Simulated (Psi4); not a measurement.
# C4H6 (1-butyne) at TPSS/cc-pVDZ

What is the energy change on altering one bond length of C4H6 (1-butyne) at TPSS/cc-pVDZ? 

The results are computed with Psi4 1.11.

**What was measured.**

From NIST CCCBDB, for the gas: dipole moment 0.78 D.

How close the calculation comes is told below.

## 1. The molecule

C4H6 has 10 atoms, charge 0, and is taken as a singlet. As SMILES, `C#CCC`. The coordinates come from a PBE0-D4/def2-TZVP relaxation.

Bond lengths: C1–C2 1.201 Å, C2–C3 1.453 Å, C3–C4 1.526 Å, C1–H5 1.064 Å, C3–H6 1.095 Å, C3–H7 1.095 Å, C4–H8 1.092 Å, C4–H9 1.091 Å, C4–H10 1.091 Å. Some angles: C1–C2–C3 178.8°, C2–C3–C4 112.8°, C2–C1–H5 179.7°, C2–C3–H6 108.8°, C2–C3–H7 108.8°, C4–C3–H6 110.0°, C4–C3–H7 110.0°, C3–C4–H8 110.4°, C3–C4–H9 110.8°, C3–C4–H10 110.8°.

## 2. Energy and forces at TPSS/cc-pVDZ

Contents of c4h6.py:

```python
import psi4

psi4.set_memory('2200 MB')
psi4.set_num_threads(1)
psi4.set_output_file('c4h6.out', False)

mol = psi4.geometry("""
C     -0.710750     1.680210    -1.381330
C     -0.058400     0.889370    -0.756470
C      0.705410    -0.079680     0.011620
C     -0.176980    -0.989860     0.861700
H     -1.283760     2.383410    -1.937480
H      1.308110    -0.680710    -0.677310
H      1.415170     0.455960     0.650710
H      0.435830    -1.700320     1.420050
H     -0.763300    -0.406590     1.573470
H     -0.871330    -1.551790     0.235040
symmetry c1
""")

psi4.set_options({
    'basis': 'cc-pVDZ',
    'puream': True,
    'e_convergence': 1e-09,
    'd_convergence': 1e-08,
    'scf_type': 'pk',
    'dft_radial_points': 99,
    'dft_spherical_points': 590,
})

E = psi4.gradient('TPSS', molecule=mol)
print('gradient / Eh bohr^-1')
print(E.np.round(6))
```

Started as:

```console
$ python c4h6.py
```

c4h6.out:

```text
[...]
  Running in c1 symmetry.
[...]
  Nuclear repulsion =  103.209979251937085
[...]
  Multiplicity = 1
[...]
  Nalpha       = 15
  Nbeta        = 15
[...]
    Number of basis functions: 86
[...]
   @RKS iter   1:  -155.58193656401852   -2.38538e-01   9.72002e-03 ADIIS/DIIS
[...]
   @RKS iter  12:  -156.00065378027546   -4.23483e-12   2.28829e-09 DIIS
[...]
    Orbital Energies [Eh]
    ---------------------
    Doubly Occupied:
       1A    -10.023703     2A    -10.000238     3A     -9.989239
       4A     -9.982187     5A     -0.743475     6A     -0.667585
       7A     -0.591815     8A     -0.479684     9A     -0.423479
      10A     -0.418496    11A     -0.360793    12A     -0.334316
      13A     -0.327175    14A     -0.231538    15A     -0.230429
[...]
  @RKS Final Energy:  -156.00065378027546
   => Energetics <=
    Nuclear Repulsion Energy =            103.2099792519370851
    One-Electron Energy =                -412.3632390653138486
    Two-Electron Energy =                 177.1031014717715948
    DFT Exchange-Correlation Energy =     -23.9504954386703020
    Empirical Dispersion Energy =           0.0000000000000000
    VV10 Nonlocal Energy =                  0.0000000000000000
    Total Energy =                       -156.0006537802754565
[...]
 Multipole Moments:
 ------------------------------------------------------------------------------------
     Multipole            Electronic (a.u.)      Nuclear  (a.u.)        Total (a.u.)
 ------------------------------------------------------------------------------------
 L = 1.  Multiply by 2.5417464519 to convert [e a0] to [Debye]
 Dipole X            :         -0.3719717            0.5010480            0.1290763
 Dipole Y            :          2.9115984           -3.1222669           -0.2106686
 Dipole Z            :         -2.4621279            2.6319592            0.1698313
 Magnitude           :                                                    0.2998076
[...]
  -Total Gradient:
     Atom            X                  Y                   Z
    ------   -----------------  -----------------  -----------------
       1        0.017371391945    -0.021025897246     0.016606683168
       2       -0.016302000628     0.019124270835    -0.015070262548
       3       -0.000419070074    -0.000274927304     0.000278530931
       4        0.000019958045     0.000779698534    -0.000662940996
       5        0.004059915206    -0.005043853615     0.003990655908
       6       -0.004604764406     0.004596937560     0.004710164853
       7       -0.005364031915    -0.003553777579    -0.004803098101
       8       -0.004632539920     0.005369200488    -0.004228131907
       9        0.004519477953    -0.004380651581    -0.005549140735
      10        0.005352678353     0.004410079007     0.004726528745
[...]
```

The script printed:

```text
gradient / Eh bohr^-1
[[ 1.7371e-02 -2.1026e-02  1.6607e-02]
 [-1.6302e-02  1.9124e-02 -1.5070e-02]
 [-4.1900e-04 -2.7500e-04  2.7900e-04]
 [ 2.0000e-05  7.8000e-04 -6.6300e-04]
 [ 4.0600e-03 -5.0440e-03  3.9910e-03]
 [-4.6050e-03  4.5970e-03  4.7100e-03]
 [-5.3640e-03 -3.5540e-03 -4.8030e-03]
 [-4.6330e-03  5.3690e-03 -4.2280e-03]
 [ 4.5190e-03 -4.3810e-03 -5.5490e-03]
 [ 5.3530e-03  4.4100e-03  4.7270e-03]]
```

Run time: 58 s. Hardware: 1 thread of Intel Xeon Platinum 8488C (Sapphire Rapids), shared host; peak memory 1.4 GiB.

## 3. The distorted shape, same level

Contents of input.json:

```json
{
 "schema_name": "qcschema_input",
 "schema_version": 1,
 "molecule": {
  "schema_name": "qcschema_molecule",
  "schema_version": 2,
  "symbols": ["C", "C", "C", "C", "H", "H", "H", "H", "H", "H"],
  "geometry": [-2.26960643, 4.24925328, -3.45448361, -1.03684359, 2.75478227, -2.27366934, 0.40654812, 0.92354317, -0.8221896, -1.26092732, -0.79644775, 0.78422878, -3.3524384, 5.57810869, -4.50545479, 1.54548605, -0.21223892, -2.12407862, 1.74780013, 1.93575607, 0.38551547, 0.82359934, -3.21313912, 2.68350558, -2.36891154, 0.3057728, 2.12927915, -2.57305865, -1.85834155, -0.39998699],
  "molecular_charge": 0,
  "molecular_multiplicity": 1,
  "fix_symmetry": "c1",
  "fix_com": true,
  "fix_orientation": true
 },
 "driver": "gradient",
 "model": {
  "method": "tpss",
  "basis": "cc-pVDZ"
 },
 "keywords": {
  "puream": true,
  "e_convergence": 1e-09,
  "d_convergence": 1e-08,
  "scf_type": "pk",
  "dft_radial_points": 99,
  "dft_spherical_points": 590
 }
}
```

Started as:

```console
$ psi4 --qcschema input.json -n 1 --memory 2200MB
```

stdout, shortened:

```text
[...]
  Running in c1 symmetry.
[...]
  Nuclear repulsion =  101.001368576224081
[...]
  Multiplicity = 1
[...]
  Nalpha       = 15
  Nbeta        = 15
[...]
    Number of basis functions: 86
[...]
   @RKS iter   1:  -155.30219603727838   -1.42791e-01   1.06329e-02 ADIIS/DIIS
[...]
   @RKS iter  13:  -155.88295052908896   -5.62750e-12   4.22396e-09 DIIS
[...]
  @RKS Final Energy:  -155.88295052908896
   => Energetics <=
    Nuclear Repulsion Energy =            101.0013685762240812
    One-Electron Energy =                -407.6203088972080195
    Two-Electron Energy =                 174.5090970151713350
    DFT Exchange-Correlation Energy =     -23.7731072232763587
    Empirical Dispersion Energy =           0.0000000000000000
    VV10 Nonlocal Energy =                  0.0000000000000000
    Total Energy =                       -155.8829505290889585
[...]
 Multipole Moments:
 ------------------------------------------------------------------------------------
     Multipole            Electronic (a.u.)      Nuclear  (a.u.)        Total (a.u.)
 ------------------------------------------------------------------------------------
 L = 1.  Multiply by 2.5417464519 to convert [e a0] to [Debye]
 Dipole X            :         29.0354122          -29.1424984           -0.1070862
 Dipole Y            :        -45.1014000           45.3227038            0.2213038
 Dipole Z            :         36.2471272          -36.4279028           -0.1807756
 Magnitude           :                                                    0.3051601
[...]
  -Total Gradient:
     Atom            X                  Y                   Z
    ------   -----------------  -----------------  -----------------
       1        0.018398045439    -0.021145495584     0.016627012667
       2       -0.012691196481     0.022850373391    -0.018550453590
       3       -0.012975725802     0.009366007365    -0.006960497005
       4       -0.024413240630     0.020923870072    -0.015923097140
       5        0.003854084852    -0.005290716121     0.004218544575
       6       -0.004088177292     0.004082839902     0.004514599004
       7       -0.004792370867    -0.003482767806    -0.004315952029
       8        0.040121732041    -0.045427430932     0.035622544915
       9       -0.002312761501     0.002641116247    -0.015120831223
      10       -0.001099017658     0.015483199161    -0.000112837458
[...]
```

It took 61 s on 1 thread of Intel Xeon Platinum 8488C (Sapphire Rapids), shared host; peak memory 1.4 GiB.

## 4. What came out

Level: TPSS/cc-pVDZ.

| quantity | value |
| --- | --- |
| first shape: total energy | -156.00065 Eh |
| first shape: dipole moment | 0.76 D |
| first shape: HOMO energy | -6.27 eV |
| first shape: LUMO energy | 0.68 eV |
| first shape: HOMO–LUMO gap | 6.95 eV |
| first shape: largest force on an atom | 1.642 eV/Å |
| distorted shape: total energy | -155.88295 Eh |
| distorted shape: dipole moment | 0.78 D |
| distorted shape: HOMO energy | -6.58 eV |
| distorted shape: LUMO energy | -2.51 eV |
| distorted shape: HOMO–LUMO gap | 4.07 eV |
| distorted shape: largest force on an atom | 3.615 eV/Å |
| energy change with the C4–H8 bond stretched from 1.092 to 1.965 Å | 3.203 eV |

In words: With the C4–H8 bond stretched from 1.092 to 1.965 Å the energy rises by 3.20 eV (309 kJ/mol). The first shape isn't relaxed at this level, so the change isn't measured from a minimum. A restricted reference can't describe the breaking bond well at this length. The largest force (first shape) is 1.64 eV/Å: the shape isn't a stationary point for this species at this level. Experiment gives 0.78 D for the dipole moment (NIST CCCBDB), so the computed value is 0.02 D (2.3 %) too low.
